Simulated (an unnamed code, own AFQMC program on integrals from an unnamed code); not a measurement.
# N2H2 (singlet): AFQMC on the coupled-cluster ladder at scale of all distances = 1.497, cc-pVDZ

Aim: compute N2H2 (singlet) with auxiliary-field quantum Monte Carlo on the same integrals as coupled cluster, and set the energies side by side.

Program: unnamed code, Gaussian basis, and an in-house AFQMC program on its integrals; all values are calculated. Level of theory: cc-pVDZ, frozen cores. These are calculated values, not measurements.

The runs, in order: PBE (unrestricted); r2SCAN (unrestricted); PBE0 (unrestricted); B3LYP (unrestricted); wB97M-V (unrestricted); B2PLYP (unrestricted); CCSD(T) on RHF; CCSDT(Q) on RHF; Phaseless AFQMC, single-determinant trial on RHF; UHF; CCSD(T) on UHF; CCSDT(Q) on UHF; Phaseless AFQMC, CISD trial on UHF; Phaseless AFQMC, single-determinant trial on UHF.

15 further runs of the same task are left out: 3 for a known fault of the program, 12 that didn't finish.

## (1) The system

The geometry derives from a PBE0/def2-TZVP stationary point (not a proven minimum). All distances are scaled together.

4 atoms, charge 0, spin multiplicity 1.

Atoms are counted from 1 here; the program's logs count them from 0.

No contacts short enough for the rule that draws bonds.

## (2) PBE (unrestricted)

The input, in.yaml:

```yaml
crystal:
  periodic: [false, false, false]
  atoms:
    - {symbol: N, position_ang: [0.000000, 0.000000, 0.781750]}
    - {symbol: N, position_ang: [0.000000, 0.000000, -1.019990]}
    - {symbol: H, position_ang: [0.000000, 1.295074, 1.655336]}
    - {symbol: H, position_ang: [0.000000, -1.295074, 1.655336]}
basis:
  gaussian: {orbitals: cc-pVDZ}
magnetization: {spin_polarized: true, initial_magnetization: 0}
hamiltonian: {xc: {name: PBE}}
output: {orbitals: {seedname: orbitals}}
```

Launch:

```bash
dft run in.yaml --threads 1 --pin off --events-out ev --progress --plain --max-ram 1382MiB
```

What it wrote:

```text
Functional definition: PBE
  name "PBE"
  cite "Perdew, Burke & Ernzerhof, Phys. Rev. Lett. 77, 3865 (1996) doi:10.1103/PhysRevLett.77.3865"
  parent pbe
  parameter kappa = 0.804
  parameter beta = 0.06672455060314922
  exchange = pbe_x(kappa = kappa, mu = beta*pi^2/3)
  correlation = pbe_c(beta = beta)
512 factors; their error is unknown
mean field evaluation 1: about -2995.3281 eV, gradient 2.2e1 eV
mean field evaluation 2: about -2945.2283 eV, gradient 6.9e1 eV
mean field evaluation 4: about -2989.4498 eV, gradient 4.3e1 eV
mean field evaluation 8: about -2998.3575 eV, gradient 1.7e-1 eV
mean field evaluation 16: about -2998.4108 eV, gradient 1.3e0 eV
mean field evaluation 32: about -2998.7510 eV, gradient 6.8e-6 eV
mean field evaluation 64: about -2998.6029 eV, gradient 6.9e-1 eV
mean field evaluation 96: about -2998.4482 eV, gradient 1.2e0 eV
mean field evaluation 128: about -2998.7126 eV, gradient 1.2e0 eV
mean field evaluation 160: about -2998.5983 eV, gradient 1.1e-1 eV
mean field evaluation 192: about -2998.5868 eV, gradient 3.2e0 eV
mean field evaluation 224: about -2997.8881 eV, gradient 1.8e0 eV
mean field -2998.75095036 eV, -110.2020647993 hartree, gradient 6.2e-6 eV, S^2 0.787842; 25 other end points of the search recorded, 0 dependent functions left out
reference -2998.75096803 eV, -110.2020654485 hartree; 8, 8 occupied and 30, 30 virtual orbitals, 512 factors
Total energy: -2998.75096803 eV, -110.2020654485 hartree
```

Run time: 5.5 s. Hardware: 1 thread of AMD EPYC 9R14 (Zen 4), shared host.

From the report: ⟨S²⟩ of the determinant 0.788 (pure singlet: 0.00). The determinant is far from a pure spin state, so its energy mixes those of several spin states (harmless only where they are near-degenerate, as at dissociation).

## (3) r2SCAN (unrestricted)

in.yaml, as its differences from that of step 2:

```diff
@@ -10,3 +10,2 @@
 magnetization: {spin_polarized: true, initial_magnetization: 0}
-hamiltonian: {xc: {name: PBE}}
-output: {orbitals: {seedname: orbitals}}
+hamiltonian: {xc: {name: r2SCAN}}
```

Same command.

What it wrote, cut to the lines that bear on the results:

```text
Functional definition: r2SCAN
  name "r2SCAN"
  cite "Furness, Kaplan, Ning, Perdew & Sun, J. Phys. Chem. Lett. 11, 8208 (2020) doi:10.1021/acs.jpclett.0c02405"
  cite "Furness, Kaplan, Ning, Perdew & Sun, J. Phys. Chem. Lett. 11, 9248 (2020) doi:10.1021/acs.jpclett.0c03077"
  parent r2scan
[...]
512 factors; their error is unknown
[...]
mean field -3000.22080894 eV, -110.2560811057 hartree, gradient 1.1e-6 eV, S^2 1.809130; 17 other end points of the search recorded, 0 dependent functions left out
reference -3000.22081701 eV, -110.2560814025 hartree; 8, 8 occupied and 30, 30 virtual orbitals, 512 factors
Total energy: -3000.22081701 eV, -110.2560814025 hartree
```

Run time: 9.5 s. Hardware: 1 thread of AMD EPYC 9R14 (Zen 4), shared host.

From the report: ⟨S²⟩ of the determinant 1.809 (pure singlet: 0.00). The determinant is far from a pure spin state, so its energy mixes those of several spin states (harmless only where they are near-degenerate, as at dissociation).

## (4) PBE0 (unrestricted)

in.yaml, as its differences from that of step 3:

```diff
@@ -10,2 +10,3 @@
 magnetization: {spin_polarized: true, initial_magnetization: 0}
-hamiltonian: {xc: {name: r2SCAN}}
+hamiltonian: {xc: {name: PBE0}}
+output: {orbitals: {seedname: orbitals}}
```

Same command.

What it wrote, cut to the lines that bear on the results:

```text
Functional definition: PBE0
  name "PBE0"
  cite "Adamo & Barone, J. Chem. Phys. 110, 6158 (1999) doi:10.1063/1.478522"
  cite "Perdew, Burke & Ernzerhof, Phys. Rev. Lett. 77, 3865 (1996) doi:10.1103/PhysRevLett.77.3865"
  parent pbe
[...]
371 factors; integrals over basis functions are off by at most 1.2e-3 eV
[...]
mean field -2997.94334339 eV, -110.1723857907 hartree, gradient 1.6e-6 eV, S^2 1.841218; 11 other end points of the search recorded, 0 dependent functions left out
reference -2997.94336261 eV, -110.1723864971 hartree; 8, 8 occupied and 30, 30 virtual orbitals, 371 factors
Total energy: -2997.94336261 eV, -110.1723864971 hartree
```

Wall time 3.5 s (1 thread of AMD EPYC 9R14 (Zen 4), shared host).

From the report: ⟨S²⟩ of the determinant 1.841 (pure singlet: 0.00). The determinant is far from a pure spin state, so its energy mixes those of several spin states (harmless only where they are near-degenerate, as at dissociation).

## (5) B3LYP (unrestricted)

in.yaml, as its differences from that of step 4:

```diff
@@ -10,3 +10,2 @@
 magnetization: {spin_polarized: true, initial_magnetization: 0}
-hamiltonian: {xc: {name: PBE0}}
-output: {orbitals: {seedname: orbitals}}
+hamiltonian: {xc: {name: B3LYP}}
```

The command is unchanged.

What it wrote, cut to the lines that bear on the results:

```text
Functional definition: B3LYP
  name "B3LYP"
  cite "Stephens, Devlin, Chabalowski & Frisch, J. Phys. Chem. 98, 11623 (1994) doi:10.1021/j100096a001"
  cite "Becke, Phys. Rev. A 38, 3098 (1988) doi:10.1103/PhysRevA.38.3098"
  cite "Lee, Yang & Parr, Phys. Rev. B 37, 785 (1988) doi:10.1103/PhysRevB.37.785"
  cite "Vosko, Wilk & Nusair, Can. J. Phys. 58, 1200 (1980) doi:10.1139/p80-159"
[...]
371 factors; integrals over basis functions are off by at most 1.2e-3 eV
[...]
mean field -3001.74250428 eV, -110.3120023782 hartree, gradient 4.2e-6 eV, S^2 0.907029; 11 other end points of the search recorded, 0 dependent functions left out
reference -3001.74264868 eV, -110.3120076847 hartree; 8, 8 occupied and 30, 30 virtual orbitals, 371 factors
Total energy: -3001.74264868 eV, -110.3120076847 hartree
```

Wall time 2.9 s (1 thread of AMD EPYC 9R14 (Zen 4), shared host).

From the report: ⟨S²⟩ of the determinant 0.907 (pure singlet: 0.00). The determinant is far from a pure spin state, so its energy mixes those of several spin states (harmless only where they are near-degenerate, as at dissociation).

## (6) wB97M-V (unrestricted)

in.yaml, as its differences from that of step 5:

```diff
@@ -10,2 +10,3 @@
 magnetization: {spin_polarized: true, initial_magnetization: 0}
-hamiltonian: {xc: {name: B3LYP}}
+hamiltonian: {xc: {name: wB97M-V}}
+output: {orbitals: {seedname: orbitals}}
```

Launched as before.

What it wrote, cut to the lines that bear on the results:

```text
Functional definition: wB97M-V
  name "wB97M-V"
  cite "Mardirossian & Head-Gordon, J. Chem. Phys. 144, 214110 (2016) doi:10.1063/1.4952647"
  cite "Becke, J. Chem. Phys. 107, 8554 (1997) doi:10.1063/1.475007"
  cite "Vydrov & Van Voorhis, J. Chem. Phys. 133, 244103 (2010) doi:10.1063/1.3521275"
  # Of w^i u^j: cxij and so on, Table III.
[...]
  gx(w, u) = 1 - cx + cx01*u + cx10*w
  gss(w, u) = css00 + css04*u^4 + css10*w + css20*w^2 + css43*w^4*u^3
  gos(w, u) = cos00 + cos10*w + (cos20 + cos21*u)*w^2 + (cos60 + cos61*u)*w^6
[...]
      + integral(e_c_pw_mod_opposite_spin*gos(b97_w_opposite, b97_u_opposite)) + vv10(b, c)
371 factors; integrals over basis functions are off by at most 1.2e-3 eV
100 factors; integrals over basis functions are off by at most 1.5e-5 eV
[...]
mean field -2999.90519568 eV, -110.2444825325 hartree, gradient 2.0e-6 eV, S^2 0.882902; 10 other end points of the search recorded, 0 dependent functions left out
reference -2999.90522151 eV, -110.2444834817 hartree; 8, 8 occupied and 30, 30 virtual orbitals, 371 factors
Total energy: -2999.90522151 eV, -110.2444834817 hartree
```

It took 7.5 s on 1 thread of AMD EPYC 9R14 (Zen 4), shared host.

From the report: ⟨S²⟩ of the determinant 0.883 (pure singlet: 0.00). The determinant is far from a pure spin state, so its energy mixes those of several spin states (harmless only where they are near-degenerate, as at dissociation).

## (7) B2PLYP (unrestricted)

in.yaml, as its differences from that of step 6:

```diff
@@ -10,3 +10,3 @@
 magnetization: {spin_polarized: true, initial_magnetization: 0}
-hamiltonian: {xc: {name: wB97M-V}}
-output: {orbitals: {seedname: orbitals}}
+hamiltonian: {xc: {name: B2PLYP}}
+correlation: {electrons: outside_noble_gas}
```

The command is unchanged.

What it wrote, cut to the lines that bear on the results:

```text
Functional definition: B2PLYP
  name "B2PLYP"
  cite "Grimme, J. Chem. Phys. 124, 034108 (2006) doi:10.1063/1.2148954"
  cite "Becke, Phys. Rev. A 38, 3098 (1988) doi:10.1103/PhysRevA.38.3098"
  cite "Lee, Yang & Parr, Phys. Rev. B 37, 785 (1988) doi:10.1103/PhysRevB.37.785"
[...]
371 factors; integrals over basis functions are off by at most 1.2e-3 eV
[...]
mean field -2995.78318786 eV, -110.0930015390 hartree, gradient 2.4e-6 eV, S^2 1.965156; 16 other end points of the search recorded, 0 dependent functions left out
2 core orbitals not correlated: weight in the atoms' cores, before any rotation towards them, 1.000 or more for the frozen orbitals, at most 0.000 for the correlated occupied ones
reference -2995.78330584 eV, -110.0930058747 hartree; 6, 6 occupied and 30, 30 virtual orbitals, 371 factors
second order -9.63680819 eV of doubles, -0.00000000 eV of singles
Total energy: -2998.38524405 eV, -110.1886253403 hartree
```

Wall time 6 s (1 thread of AMD EPYC 9R14 (Zen 4), shared host).

From the report: ⟨S²⟩ of the determinant 1.965 (pure singlet: 0.00). The determinant is far from a pure spin state, so its energy mixes those of several spin states (harmless only where they are near-degenerate, as at dissociation).

## (8) CCSD(T) on RHF

in.yaml, as its differences from that of step 7:

```diff
@@ -9,4 +9,3 @@
   gaussian: {orbitals: cc-pVDZ}
-magnetization: {spin_polarized: true, initial_magnetization: 0}
-hamiltonian: {xc: {name: B2PLYP}}
-correlation: {electrons: outside_noble_gas}
+magnetization: {spin_polarized: false}
+correlation: {method: ccsd_t, electrons: outside_noble_gas, hamiltonian_folder: ham}
```

The command is unchanged.

What it wrote, cut to the lines that bear on the results:

```text
Functional definition: HF
  name "HF"
  cite "Fock, Z. Phys. 61, 126 (1930) doi:10.1007/BF01340294"
  parent pbe
[...]
371 factors; integrals over basis functions are off by at most 1.2e-3 eV
[...]
mean field -2981.98940284 eV, -109.5860892895 hartree, gradient 2.3e-6 eV, S^2 0.000000; 10 other end points of the search recorded, 0 dependent functions left out; unrestricted orbitals would lower it
[...]
determinant -2981.98940284 eV, -109.5860892895 hartree, with singles and doubles -2992.91514559 eV, -109.9876029298 hartree
determinant -2980.96841847 eV, -109.5485688058 hartree, with singles and doubles -2990.79106318 eV, -109.9095443408 hartree
determinant -2976.75746354 eV, -109.3938190666 hartree, with singles and doubles -2988.86361331 eV, -109.8387118648 hartree
unrestricted determinant -2985.59016877 eV, -109.7184149967 hartree, S^2 2.9298
2 core orbitals not correlated: weight in the atoms' cores, before any rotation towards them, 1.000 or more for the frozen orbitals, at most 0.000 for the correlated occupied ones
reference -2981.98940284 eV, -109.5860892895 hartree; 6, 6 occupied and 30, 30 virtual orbitals, 371 factors
second order -9.72683654 eV of doubles, -0.00000000 eV of singles
cycle   1  -10.91900727 eV  change    6.7e-3 eV  update   1.1e-2
[...]
cycle  14  -10.95920117 eV  change    8.2e-6 eV  update   3.4e-6
perturbative correction -1.21171669 eV, -0.0445297670 hartree
Total energy: -2994.16032071 eV, -110.0333622712 hartree
```

It took 1.4 s on 1 thread of AMD EPYC 9R14 (Zen 4), shared host.

From the report: correlation -12.1709 eV; T1 0.111; largest double amplitude 0.20.

This run also writes the integrals to the folder ham.

## (9) CCSDT(Q) on RHF

in.yaml, as its differences from that of step 8:

```diff
@@ -10,2 +10,2 @@
 magnetization: {spin_polarized: false}
-correlation: {method: ccsd_t, electrons: outside_noble_gas, hamiltonian_folder: ham}
+correlation: {method: ccsdt_q, electrons: outside_noble_gas}
```

The command is unchanged.

What it wrote, cut to the lines that bear on the results:

```text
Functional definition: HF
  name "HF"
  cite "Fock, Z. Phys. 61, 126 (1930) doi:10.1007/BF01340294"
  parent pbe
[...]
689 factors; integrals over basis functions are off by at most 1.8e-7 eV
[...]
mean field -2981.98944818 eV, -109.5860909557 hartree, gradient 2.3e-6 eV, S^2 0.000000; 10 other end points of the search recorded, 0 dependent functions left out; unrestricted orbitals would lower it
[...]
determinant -2981.98944818 eV, -109.5860909557 hartree, with singles and doubles -2992.91518946 eV, -109.9876045417 hartree
determinant -2980.96848548 eV, -109.5485712683 hartree, with singles and doubles -2990.79113899 eV, -109.9095471268 hartree
determinant -2976.75747663 eV, -109.3938195475 hartree, with singles and doubles -2988.86363100 eV, -109.8387125147 hartree
unrestricted determinant -2985.59024269 eV, -109.7184177130 hartree, S^2 2.9298
2 core orbitals not correlated: weight in the atoms' cores, before any rotation towards them, 1.000 or more for the frozen orbitals, at most 0.000 for the correlated occupied ones
reference -2981.98944818 eV, -109.5860909557 hartree; 6, 6 occupied and 30, 30 virtual orbitals, 689 factors
second order -9.72684086 eV of doubles, -0.00000000 eV of singles
cycle   1  -9.49422483 eV  change    2.3e-1 eV  update   2.5e-1
[...]
cycle  37  -12.07672645 eV  change   -3.0e-7 eV  update   1.5e-7
perturbative correction -0.46269983 eV, -0.0170039053 hartree
Total energy: -2994.52887447 eV, -110.0469063720 hartree
```

It took 6 s on 1 thread of AMD EPYC 9R14 (Zen 4), shared host.

From the report: correlation -12.5394 eV; T1 0.135; largest double amplitude 0.37.

## (10) Phaseless AFQMC, single-determinant trial on RHF

It reads the integrals that the CCSD(T) run on this determinant wrote.

Launch:

```bash
afqmc ham --method phaseless --trial hf --walkers 120 --populations 1 --least-time 40 --time-step 0.005 --steps-per-block 20 --equilibration-blocks 160 --max-blocks 600 --target-error 0.00252 --factor-cut 1e-05 --seed 1553 --taylor-order 6
```

What it wrote:

```text
orbitals 36  electrons 6 6  factors 253 of 371
reference energy -109.58608929 Eh
CCSD correlation -0.40274277 Eh in 19 cycles, weight of the determinant in the CISD state 0.6187
energy of the start -109.586089 Eh
 block  time / (1/Eh)  mean weight  energy / Eh
     1     0.100  1.0012  -109.665934
     2     0.200  1.0041  -109.733224
     3     0.300  1.0033  -109.774691
     4     0.400  1.0046  -109.803590
     5     0.500  1.0038  -109.837690
     6     0.600  1.0014  -109.867936
     7     0.700  1.0023  -109.866192
     8     0.800  1.0024  -109.896309
     9     0.900  1.0041  -109.903523
    10     1.000  1.0021  -109.918850
    20     2.000  0.9994  -109.952097
    39     3.900  0.9984  -109.937880
    58     5.800  0.9998  -110.062917
    77     7.700  0.9969  -110.095071
    96     9.600  0.9963  -110.052271
   115    11.500  1.0020  -110.136855
   134    13.400  0.9990  -109.999655
   153    15.300  1.0025  -110.019399
   172    17.200  0.9997  -110.051090
   191    19.100  0.9999  -110.132265
   210    21.000  1.0005  -110.019876
   229    22.900  1.0016  -110.258337
   248    24.800  1.0007  -110.050629
   267    26.700  1.0005  -110.008962
   286    28.600  0.9985  -110.025856
   305    30.500  1.0030  -109.959473
   324    32.400  0.9978  -109.977635
   343    34.300  0.9988  -110.051620
   362    36.200  1.0010  -110.058547
   381    38.100  0.9990  -110.151358
   400    40.000  0.9994  -109.992611
   419    41.900  0.9990  -110.073000
   438    43.800  0.9991  -110.042349
   457    45.700  1.0000  -110.020475
   476    47.600  1.0000  -110.005175
   495    49.500  1.0027  -110.061419
   514    51.400  1.0011  -110.092289
   533    53.300  1.0000  -109.995152
   552    55.200  1.0029  -109.966863
   571    57.100  0.9983  -110.123472
   590    59.000  1.0009  -109.993457
   609    60.900  1.0004  -110.050334
   628    62.800  1.0013  -110.036939
   647    64.700  1.0016  -110.039330
   666    66.600  0.9962  -109.978979
   685    68.500  0.9987  -110.018324
   704    70.400  1.0005  -109.981951
   723    72.300  0.9987  -110.049407
   742    74.200  0.9998  -109.993262
blocks merged  error / Eh  count
     1  0.002036  600
     2  0.002676  300
     4  0.003413  150
     8  0.004179  75
    16  0.004869  37
    32  0.004742  18
    64  0.004619  9
energy -110.026512 +/- 0.004869 Eh
```

Energy -2993.9739 ± 0.1325 eV. Caveats: constraint bias not in the error; error above the target.

## (11) UHF

in.yaml, as its differences from that of step 9:

```diff
@@ -9,3 +9,4 @@
   gaussian: {orbitals: cc-pVDZ}
-magnetization: {spin_polarized: false}
-correlation: {method: ccsdt_q, electrons: outside_noble_gas}
+magnetization: {spin_polarized: true, initial_magnetization: 0}
+hamiltonian: {xc: hf}
+output: {orbitals: {seedname: orbitals}}
```

Launch:

```bash
dft run in.yaml --threads 1 --pin off --events-out ev --progress --plain --max-ram 1382MiB
```

What it wrote, cut to the lines that bear on the results:

```text
Functional definition: HF
  name "HF"
  cite "Fock, Z. Phys. 61, 126 (1930) doi:10.1007/BF01340294"
  parent pbe
[...]
371 factors; integrals over basis functions are off by at most 1.2e-3 eV
[...]
mean field -2985.59016877 eV, -109.7184149967 hartree, gradient 1.9e-6 eV, S^2 2.929822; 12 other end points of the search recorded, 0 dependent functions left out
reference -2985.59016877 eV, -109.7184149967 hartree; 8, 8 occupied and 30, 30 virtual orbitals, 371 factors
Total energy: -2985.59016877 eV, -109.7184149967 hartree
```

Wall time 0.87 s (1 thread of AMD EPYC 9R14 (Zen 4), shared host).

From the report: ⟨S²⟩ of the determinant 2.930 (pure singlet: 0.00). The determinant is far from a pure spin state, so its energy mixes those of several spin states (harmless only where they are near-degenerate, as at dissociation).

## (12) CCSD(T) on UHF

in.yaml, as its differences from that of step 11:

```diff
@@ -10,3 +10,2 @@
 magnetization: {spin_polarized: true, initial_magnetization: 0}
-hamiltonian: {xc: hf}
-output: {orbitals: {seedname: orbitals}}
+correlation: {method: ccsd_t, electrons: outside_noble_gas, hamiltonian_folder: ham}
```

Launched as before.

What it wrote, cut to the lines that bear on the results:

```text
Functional definition: HF
  name "HF"
  cite "Fock, Z. Phys. 61, 126 (1930) doi:10.1007/BF01340294"
  parent pbe
[...]
371 factors; integrals over basis functions are off by at most 1.2e-3 eV
[...]
mean field -2985.59016877 eV, -109.7184149967 hartree, gradient 1.9e-6 eV, S^2 2.929822; 25 other end points of the search recorded, 0 dependent functions left out
determinant -2985.59016877 eV, -109.7184149967 hartree, with singles and doubles -2993.10452758 eV, -109.9945625893 hartree
determinant -2985.32672317 eV, -109.7087335493 hartree, with singles and doubles -2993.02994709 eV, -109.9918218070 hartree
determinant -2985.21031514 eV, -109.7044556333 hartree, with singles and doubles -2992.64987747 eV, -109.9778545061 hartree
determinant -2985.08986860 eV, -109.7000293046 hartree, with singles and doubles -2993.52585805 eV, -110.0100461987 hartree
[...]
determinant -2984.44509066 eV, -109.6763341522 hartree, with singles and doubles -2993.13567902 eV, -109.9957073839 hartree
determinant -2983.94212864 eV, -109.6578506390 hartree, with singles and doubles -2993.29897689 eV, -110.0017084699 hartree
determinant -2983.75870862 eV, -109.6511100773 hartree, with singles and doubles -2993.26582170 eV, -110.0004900391 hartree
2 core orbitals not correlated: weight in the atoms' cores, before any rotation towards them, 1.000 or more for the frozen orbitals, at most 0.000 for the correlated occupied ones
reference -2985.08986860 eV, -109.7000293046 hartree; 6, 6 occupied and 30, 30 virtual orbitals, 371 factors
second order -6.17009451 eV of doubles, -0.00000000 eV of singles
cycle   1  -8.52377474 eV  change   -4.7e-6 eV  update   5.1e-6
perturbative correction -0.54907311 eV, -0.0201780645 hartree
WARN: the results are in doubt because among natural orbitals the method converges to other amplitudes
Total energy: -2994.16271645 eV, -110.0334503132 hartree
In doubt: among natural orbitals the method converges to other amplitudes
```

Wall time 9 s (1 thread of AMD EPYC 9R14 (Zen 4), shared host).

From the report: ⟨S²⟩ of the determinant 2.433 (pure singlet: 0.00); correlation -9.0728 eV; T1 0.086; largest double amplitude 0.16. The determinant is far from a pure spin state, so its energy mixes those of several spin states (harmless only where they are near-degenerate, as at dissociation). The program marks this result as in doubt; its last lines say why.

This run also writes the integrals to the folder ham.

[end of part 1 of 2]
